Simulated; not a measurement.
# AlP (triplet): one geometry, many settings at distance Al1–P2 = 4.176 Å, part 2 of 2

Gaussian basis; the settings change from run to run. Earlier steps stand in the parts before.

### 7 MRCISD+Q(6,5)/6-31G

File in.yaml:

```yaml
crystal:
  periodic: [false, false, false]
  atoms:
    - {symbol: Al, position_ang: [0.000000, 0.000000, 0.000000]}
    - {symbol: P, position_ang: [0.000000, 0.000000, 4.176000]}
basis:
  gaussian: {orbitals: 6-31G}
magnetization: {spin_polarized: false, initial_magnetization: 2}
correlation: {method: fic_mrcisd_q, electrons: outside_noble_gas, active_space: {window: {electrons: 6, orbitals: 5}}}
scf: {lower_state_search: off}
```

On the command line:

```
dft run in.yaml --threads 1 --pin off --events-out ev --progress --plain --max-ram 2393MiB
```

Output, shortened:

```text
Functional definition: HF
  name "HF"
  cite "Fock, Z. Phys. 61, 126 (1930) doi:10.1007/BF01340294"
  parent pbe
[...]
278 factors; integrals over basis functions are off by at most 1.3e-4 eV
[...]
mean field -15850.31818370 eV, -582.4884495195 hartree, gradient 2.4e-6 eV, S^2 2.000000; 0 other end points of the search recorded, 0 dependent functions left out
reference -15850.31818370 eV, -582.4884495195 hartree; 15, 13 occupied and 11, 13 virtual orbitals, 278 factors
state -15850.68301830 eV, -582.5018569437 hartree
contracted CI cycle   1: correlation 0.00000000 eV, 0.0000000000 hartree, residual 6.56e0 eV
contracted CI cycle   2: correlation -1.59857683 eV, -0.0587466150 hartree, residual 2.40e0 eV
contracted CI cycle   3: correlation -1.92292100 eV, -0.0706660435 hartree, residual 1.61e0 eV
contracted CI cycle   4: correlation -2.06948471 eV, -0.0760521605 hartree, residual 1.21e0 eV
[...]
contracted CI cycle  12: correlation -2.17399031 eV, -0.0798926702 hartree, residual 6.52e-3 eV
contracted CI cycle  13: correlation -2.17399204 eV, -0.0798927340 hartree, residual 3.21e-3 eV
contracted CI cycle  14: correlation -2.17399244 eV, -0.0798927485 hartree, residual 1.96e-3 eV
contracted CI cycle  15: correlation -2.17399259 eV, -0.0798927542 hartree, residual 1.09e-3 eV
contracted CI cycle  16: correlation -2.17399265 eV, -0.0798927561 hartree, residual 6.09e-4 eV
contracted CI cycle  17: correlation -2.17399266 eV, -0.0798927568 hartree, residual 3.89e-4 eV
contracted CI cycle  18: correlation -2.17399267 eV, -0.0798927570 hartree, residual 2.40e-4 eV
state -15850.68301830 eV, -582.5018569437 hartree; corrected -15853.63061524 eV, -582.6101791334 hartree
WARN: 1 active orbitals are nearly empty or full. The corrections depend on them more than the energy does, and are more stable in an active space without them
Total energy: -15853.63061524 eV, -582.6101791334 hartree
Checks for a lower state left out: stability, starts, cluster_reference, orbital_swaps, neighbouring_geometries, increment
```

Run time: 0.78 s. Hardware: 1 thread of Arm Neoverse V1, shared host.

From the report: 24 determinants; active occupations 2.00, 1.95, 1.00, 1.00, 0.05. The report marks this result as in doubt.

### 8 MRCISD+Q(relaxed)(2,3)/6-31G*

File in.yaml:

```yaml
crystal:
  periodic: [false, false, false]
  atoms:
    - {symbol: Al, position_ang: [0.000000, 0.000000, 0.000000]}
    - {symbol: P, position_ang: [0.000000, 0.000000, 4.176000]}
basis:
  gaussian: {orbitals: "6-31G*"}
magnetization: {spin_polarized: false, initial_magnetization: 2}
correlation: {method: fic_mrcisd_q_relaxed, electrons: valence, active_space: {window: {electrons: 2, orbitals: 3}}}
accuracy: high
```

The command is unchanged.

Output, shortened:

```text
Functional definition: HF
  name "HF"
  cite "Fock, Z. Phys. 61, 126 (1930) doi:10.1007/BF01340294"
  parent pbe
[...]
576 factors; integrals over basis functions are off by at most 3.8e-9 eV
[...]
mean field -15850.39308821 eV, -582.4912022093 hartree, gradient 1.3e-8 eV, S^2 2.000000; 19 other end points of the search recorded, 0 dependent functions left out
reference -15850.39308821 eV, -582.4912022093 hartree; 15, 13 occupied and 23, 25 virtual orbitals, 576 factors
state -15850.39308821 eV, -582.4912022093 hartree
contracted CI cycle   1: correlation 0.00000000 eV, 0.0000000000 hartree, residual 1.19e1 eV
contracted CI cycle   2: correlation -3.58875241 eV, -0.1318842185 hartree, residual 2.26e0 eV
contracted CI cycle   3: correlation -3.79892618 eV, -0.1396079620 hartree, residual 1.11e0 eV
contracted CI cycle   4: correlation -3.84828208 eV, -0.1414217578 hartree, residual 5.00e-1 eV
[...]
contracted CI cycle  24: correlation -3.44891820 eV, -0.1267454060 hartree, residual 1.21e-6 eV
contracted CI cycle  25: correlation -3.44891820 eV, -0.1267454060 hartree, residual 6.92e-7 eV
contracted CI cycle  26: correlation -3.44891820 eV, -0.1267454060 hartree, residual 3.52e-7 eV
contracted CI cycle  27: correlation -3.44891820 eV, -0.1267454060 hartree, residual 2.74e-7 eV
contracted CI cycle  28: correlation -3.44891820 eV, -0.1267454060 hartree, residual 1.94e-7 eV
contracted CI cycle  29: correlation -3.44891820 eV, -0.1267454060 hartree, residual 1.13e-7 eV
contracted CI cycle  30: correlation -3.44891820 eV, -0.1267454060 hartree, residual 4.95e-8 eV
state -15849.66079741 eV, -582.4642910189 hartree; corrected -15853.60745144 eV, -582.6093278795 hartree
state -15850.39308821 eV, -582.4912022093 hartree; corrected -15855.13417356 eV, -582.6654338825 hartree
WARN: 1 active orbitals are nearly empty or full. The corrections depend on them more than the energy does, and are more stable in an active space without them
Total energy: -15855.13417356 eV, -582.6654338825 hartree
```

Run time: 6 s. Hardware: 1 thread of Arm Neoverse V1, shared host.

From the report: 4 determinants; active occupations 1.00, 1.00, 0.00. The report marks this result as in doubt.

### 9 MRCISD+Q(8,6)/6-31G

File in.yaml:

```yaml
crystal:
  periodic: [false, false, false]
  atoms:
    - {symbol: Al, position_ang: [0.000000, 0.000000, 0.000000]}
    - {symbol: P, position_ang: [0.000000, 0.000000, 4.176000]}
basis:
  gaussian: {orbitals: 6-31G}
magnetization: {spin_polarized: false, initial_magnetization: 2}
correlation: {method: fic_mrcisd_q, electrons: outside_noble_gas, active_space: {window: {electrons: 8, orbitals: 6}}}
```

Launched as before.

Output, shortened:

```text
Functional definition: HF
  name "HF"
  cite "Fock, Z. Phys. 61, 126 (1930) doi:10.1007/BF01340294"
  parent pbe
[...]
278 factors; integrals over basis functions are off by at most 1.3e-4 eV
[...]
mean field -15850.31818370 eV, -582.4884495195 hartree, gradient 2.4e-6 eV, S^2 2.000000; 17 other end points of the search recorded, 0 dependent functions left out
reference -15850.31818370 eV, -582.4884495195 hartree; 15, 13 occupied and 11, 13 virtual orbitals, 278 factors
state -15851.92574525 eV, -582.5475263169 hartree
contracted CI cycle   1: correlation 0.00000000 eV, 0.0000000000 hartree, residual 5.62e0 eV
contracted CI cycle   2: correlation -1.15003449 eV, -0.0422629879 hartree, residual 1.49e0 eV
contracted CI cycle   3: correlation -1.24382168 eV, -0.0457096038 hartree, residual 5.26e-1 eV
contracted CI cycle   4: correlation -1.25460812 eV, -0.0461059980 hartree, residual 1.43e-1 eV
[...]
contracted CI cycle 118: correlation -1.39866988 eV, -0.0514001699 hartree, residual 6.50e-5 eV
contracted CI cycle 119: correlation -1.39866987 eV, -0.0514001698 hartree, residual 2.12e-4 eV
contracted CI cycle 120: correlation -1.39866988 eV, -0.0514001699 hartree, residual 3.60e-5 eV
contracted CI cycle 121: correlation -1.39866988 eV, -0.0514001699 hartree, residual 1.87e-5 eV
contracted CI cycle 122: correlation -1.39866988 eV, -0.0514001699 hartree, residual 1.37e-5 eV
state -15849.95846038 eV, -582.4752299312 hartree; corrected -15851.68786260 eV, -582.5387842907 hartree
state -15850.68353668 eV, -582.5018759939 hartree; corrected -15853.62361371 eV, -582.6099218318 hartree
the orbitals are reached from a further start. From the first start the search ends at -15851.92574456 eV, -582.5475262913 hartree
WARN: the results are in doubt because another end's mean lies 1.242 eV lower, and its corrected mean 0.365 eV higher
Total energy: -15853.62361371 eV, -582.6099218318 hartree
In doubt: another end's mean lies 1.242 eV lower, and its corrected mean 0.365 eV higher
```

Run time: 3.4 s. Hardware: 1 thread of Arm Neoverse V1, shared host.

From the report: 52 determinants; active occupations 2.00, 2.00, 1.95, 1.00, 1.00, 0.05. The program marks this result as in doubt; its last lines say why.

### 10 CASCI(2,4)/6-31G

File in.yaml:

```yaml
crystal:
  periodic: [false, false, false]
  atoms:
    - {symbol: Al, position_ang: [0.000000, 0.000000, 0.000000]}
    - {symbol: P, position_ang: [0.000000, 0.000000, 4.176000]}
basis:
  gaussian: {orbitals: 6-31G, fitting: {mean_field: def2-universal-jkfit}}
magnetization: {spin_polarized: false, initial_magnetization: 2}
correlation: {active_space: {window: {electrons: 2, orbitals: 4}, fixed_orbitals: true}}
```

Launched as before.

Output, shortened:

```text
Functional definition: HF
  name "HF"
  cite "Fock, Z. Phys. 61, 126 (1930) doi:10.1007/BF01340294"
  parent pbe
[...]
256 factors; integrals over basis functions are off by at most 2.0e-3 eV
[...]
mean field -15850.31892517 eV, -582.4884767678 hartree, gradient 2.4e-6 eV, S^2 2.000000; 17 other end points of the search recorded, 0 dependent functions left out
reference -15850.31892517 eV, -582.4884767678 hartree; 15, 13 occupied and 11, 13 virtual orbitals, 256 factors
state -15850.31894530 eV, -582.4884775079 hartree
Total energy: -15850.31894530 eV, -582.4884775079 hartree
```

It took 0.93 s on 1 thread of Arm Neoverse V1, shared host.

From the report: 8 determinants; active occupations 1.00, 1.00, 0.00, 0.00.

### 11 All runs side by side

Where basis and cores are those of an earlier FCI/6-31G run (-15853.2408 eV), and the state is the same kind, the miss against it is given. † marks a result that the program doubts.

| level | correlated | functions | energy (eV) | from FCI (meV) | time |
| --- | --- | --- | --- | --- | --- |
| CCSDT(Q)/B on UHF/STO-3G | outside noble gas | 18 | -15667.0626 |  | 2.9 s |
| BCCD(T) on UHF/6-31G | valence | 26 | -15853.2137 | 27.1 | 4.7 s |
| CCSD/6-31G (on r2SCAN orbitals) † | valence | 26 | -15853.1034 | 137.4 | 15 s |
| HF/def2-SVPD |  | 48 | -15847.6586 |  | 0.24 s |
| MRCISD+Q(relaxed)(2,3)/6-31G (beside a point charge) † | outside noble gas | 26 | -15853.7825 |  | 0.84 s |
| MRCISD+Q(6,5)/6-31G † | outside noble gas | 26 | -15853.6306 | -389.8 | 0.78 s |
| MRCISD+Q(relaxed)(2,3)/6-31G* † | valence | 38 | -15855.1342 |  | 6 s |
| MRCISD+Q(8,6)/6-31G † | outside noble gas | 26 | -15853.6236 | -382.8 | 3.4 s |
| CASCI(2,4)/6-31G |  | 26 | -15850.3189 | 2921.9 | 0.93 s |

### 12 Results

What follows sums up all 2 parts.

| quantity | value |
| --- | --- |
| runs | 9 |
| quickest | HF/def2-SVPD, 0.24 s |
| slowest | CCSD/6-31G (on r2SCAN orbitals) †, 15 s |

What this shows: Total energies in different bases, with other cores or another treatment of relativity can't be set against each other. CCSD/6-31G (on r2SCAN orbitals) † took 63 times as long as HF/def2-SVPD; the jobs differ in more than the method. Among the correlated runs with a miss given, it spans -390 to +137 meV. Hartree-Fock, CASSCF and CASCI lack dynamic correlation by design. Cores frozen from Kohn-Sham orbitals shift the total energy.
